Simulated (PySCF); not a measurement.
**SiH4 (silane): PBE0/cc-pVTZ**

What is the vertical singlet–triplet gap of SiH4 (silane) at PBE0/cc-pVTZ? 

Program for the calculation: PySCF 2.14.0.

7 further runs of the same task are left out: 7 set aside as unsound or not needed. Runs told in other sessions of the task aren't counted.

## 1. The molecule

SiH4: 5 atoms, total charge 0, spin state singlet. SMILES: `[SiH4]`. Geometry: relaxed at PBE0-D4/def2-TZVP.

Bond lengths: Si1–H2 1.485 Å, Si1–H3 1.485 Å, Si1–H4 1.485 Å, Si1–H5 1.485 Å. Angles: H2–Si1–H3 109.5°, H2–Si1–H4 109.5°, H2–Si1–H5 109.5°, H3–Si1–H4 109.5°, H3–Si1–H5 109.5°, H4–Si1–H5 109.5°.

## 2. The energy at PBE0/cc-pVTZ

mol.xyz

```xyz
5

Si     0.000000     0.000000    -0.000100
H      0.967600    -0.688400     0.890900
H     -1.331000     0.044900     0.656000
H     -0.105100    -0.740300    -1.282600
H      0.468500     1.383800    -0.264200
```

calc.py

```python
from pyscf import gto, dft

mol = gto.M(
    atom='mol.xyz',
    verbose=4,
    basis='cc-pvtz',
    spin=0,
    max_memory=1860,
    charge=0,
)

myscf = dft.RKS(mol, xc='pbe0')
myscf.grids.level = 5
myscf.conv_tol = 1e-10
myscf.kernel()
if not myscf.converged:
    myscf = myscf.newton().run(myscf.mo_coeff, myscf.mo_occ)

etot = myscf.e_tot
print('Final energy', etot)
```

Started as:

```bash
$ OMP_NUM_THREADS=1 python calc.py
```

Output:

```text
PySCF version 2.14.0

[INPUT] num. atoms = 5
[INPUT] num. electrons = 18
[INPUT] charge = 0
[INPUT] spin (= nelec alpha-beta = 2S) = 0
[INPUT] symmetry False subgroup None
[INPUT] Mole.unit = angstrom
[INPUT] Symbol           X                Y                Z      unit          X                Y                Z       unit  Magmom
[INPUT]  1 Si     0.000000000000   0.000000000000  -0.000100000000 AA    0.000000000000   0.000000000000  -0.000188972612 Bohr   0.0
[INPUT]  2 H      0.967600000000  -0.688400000000   0.890900000000 AA    1.828498998129  -1.300887464151   1.683557004375 Bohr   0.0
[INPUT]  3 H     -1.331000000000   0.044900000000   0.656000000000 AA   -2.515225471796   0.084848702993   1.239660337715 Bohr   0.0
[INPUT]  4 H     -0.105100000000  -0.740300000000  -1.282600000000 AA   -0.198610215692  -1.398964250016  -2.423762727367 Bohr   0.0
[INPUT]  5 H      0.468500000000   1.383800000000  -0.264200000000 AA    0.885336689359   2.615003011173  -0.499265642110 Bohr   0.0

nuclear repulsion = 21.2705882798215
number of shells = 33
number of NR pGTOs = 123
number of NR cGTOs = 90
basis = cc-pvtz
ecp = {}

******** <class 'pyscf.dft.rks.RKS'> ********
method = RKS
initial guess = minao
damping factor = 0
level_shift factor = 0
DIIS = <class 'pyscf.scf.diis.CDIIS'>
diis_start_cycle = 1
diis_space = 8
diis_damp = 0
SCF conv_tol = 1e-10
SCF conv_tol_grad = None
SCF max_cycles = 50
direct_scf = True
direct_scf_tol = 1e-13
XC library pyscf.dft.libxc version 7.0.0
    S. Lehtola, C. Steigemann, M. J.T. Oliveira, and M. A.L. Marques.,  SoftwareX 7, 1–5 (2018)
XC functionals = pbe0
radial grids:
    Treutler-Ahlrichs [JCP 102, 346 (1995); DOI:10.1063/1.469408] (M4) radial grids

becke partition: Becke, JCP 88, 2547 (1988); DOI:10.1063/1.454033
pruning grids: <function nwchem_prune>
grids dens level: 5
symmetrized grids: False
atomic radii adjust function: <function treutler_atomic_radii_adjust>
small_rho_cutoff = 0
Set gradient conv threshold to 1e-05
Initial guess from minao.
tot grids = 137712
init E= -291.473805620294
  HOMO = -0.375033233106301  LUMO = 0.010457529976661  gap/eV = 10.48974
cycle= 1 E= -291.756815837229  delta_E= -0.283  |g|= 0.0918  |ddm|=  1.2
  HOMO = -0.359038682981317  LUMO = 0.0446584239549678  gap/eV = 10.98516
cycle= 2 E= -291.758300084631  delta_E= -0.00148  |g|= 0.0267  |ddm|= 0.0886
  HOMO = -0.361545177054653  LUMO = 0.0434282132136377  gap/eV = 11.01989
cycle= 3 E= -291.758369630345  delta_E= -6.95e-05  |g|= 0.00536  |ddm|= 0.0212
  HOMO = -0.362777986219036  LUMO = 0.0426854632608698  gap/eV = 11.03322
cycle= 4 E= -291.758374227256  delta_E= -4.6e-06  |g|= 0.0011  |ddm|= 0.00415
  HOMO = -0.362387793650931  LUMO = 0.0429755625107632  gap/eV = 11.03050
cycle= 5 E= -291.758374682371  delta_E= -4.55e-07  |g|= 0.000126  |ddm|= 0.00118
  HOMO = -0.362383334979545  LUMO = 0.0429780968274643  gap/eV = 11.03045
cycle= 6 E= -291.758374687129  delta_E= -4.76e-09  |g|= 4.07e-06  |ddm|= 0.000119
  HOMO = -0.362384756539048  LUMO = 0.0429772637361698  gap/eV = 11.03046
cycle= 7 E= -291.758374687141  delta_E= -1.24e-11  |g|= 2.27e-07  |ddm|= 1.25e-05
  HOMO = -0.362384775110679  LUMO = 0.0429772667795893  gap/eV = 11.03046
Extra cycle  E= -291.758374687139  delta_E= 1.82e-12  |g|= 8.41e-08  |ddm|= 5.38e-07
converged SCF energy = -291.758374687139
Final energy -291.75837468713945
```

Wall time 11 s (1 thread of Arm Neoverse N1, shared host); peak memory 0.42 GiB.

## 3. The triplet

run.py

```python
from pyscf import gto, dft

system = gto.M(
    atom='''
Si       0.000000       0.000000      -0.000100
H        0.967600      -0.688400       0.890900
H       -1.331000       0.044900       0.656000
H       -0.105100      -0.740300      -1.282600
H        0.468500       1.383800      -0.264200
''',
    spin=2,
    basis='cc-pvtz',
    max_memory=1860,
    verbose=3,
)

calc0 = dft.UKS(system, xc='pbe0')
calc0.conv_tol = 1e-10
calc0.grids.level = 5
calc0.kernel()
if not calc0.converged:
    calc0 = calc0.newton().run(calc0.mo_coeff, calc0.mo_occ)

e_final = calc0.e_tot
print('E = %.10f Eh' % e_final)
```

Started as:

```bash
$ OMP_NUM_THREADS=1 python run.py
```

Output:

```text
WARN: HOMO 0.0104575299766614 >= LUMO -0.3750332331063

WARN: HOMO -0.0653411682230374 >= LUMO -0.336753073962798

WARN: HOMO -0.0632653872560169 >= LUMO -0.303162706410389

WARN: HOMO -0.0626886693215063 >= LUMO -0.295449812228286

WARN: HOMO -0.063273171751538 >= LUMO -0.293714825048974

WARN: HOMO -0.0633988879171987 >= LUMO -0.293440571118647

WARN: HOMO -0.0632679227493993 >= LUMO -0.293164689197926

WARN: HOMO -0.0632888048983808 >= LUMO -0.293134039818296

WARN: HOMO -0.0632818739747263 >= LUMO -0.293176707211331

WARN: HOMO -0.063337183113215 >= LUMO -0.293247899199932

WARN: HOMO -0.0630251969521982 >= LUMO -0.293317507714516

WARN: HOMO -0.0626429244280162 >= LUMO -0.2934499267204

WARN: HOMO -0.0628287478938621 >= LUMO -0.293179151310307

WARN: HOMO -0.062850292236277 >= LUMO -0.293039537701921

WARN: HOMO -0.0624524322349851 >= LUMO -0.293444410908525

WARN: HOMO -0.0623950637735318 >= LUMO -0.293493960790722

WARN: HOMO -0.0622489361861565 >= LUMO -0.293612403539957

WARN: HOMO -0.0623064252050671 >= LUMO -0.293572493895474

WARN: HOMO -0.0623053032116365 >= LUMO -0.293576442797817

WARN: HOMO -0.0623088614477201 >= LUMO -0.293565419583406

WARN: HOMO -0.0623116848511076 >= LUMO -0.293566226999842

WARN: HOMO -0.0623100643507319 >= LUMO -0.293565491602542

WARN: HOMO -0.0623100478290777 >= LUMO -0.293565037840677

converged SCF energy = -291.440503314998  <S^2> = 2.0151061  2S+1 = 3.0100539
E = -291.4405033150 Eh
```

Wall time 41 s (1 thread of Arm Neoverse N1, shared host); peak memory 0.44 GiB.

## 4. What came out

At PBE0/cc-pVTZ:

| quantity | value |
| --- | --- |
| singlet: total energy | -291.75837 Eh |
| singlet: dipole moment | 0.00 D |
| singlet: HOMO energy | -9.86 eV |
| singlet: LUMO energy | 1.17 eV |
| singlet: HOMO–LUMO gap | 11.03 eV |
| triplet: total energy | -291.44050 Eh |
| triplet: dipole moment | 1.78 D |
| triplet: HOMO energy (highest over α and β) | -1.70 eV |
| triplet: ⟨S²⟩ | 2.015 |
| vertical energy of the triplet above the singlet | 8.650 eV |

What this shows: At this shape the triplet lies 8.65 eV (199 kcal/mol) above the singlet. Mulliken charges (triplet) run from -0.35 on Si1 to +0.10 on H2; they depend strongly on the basis.
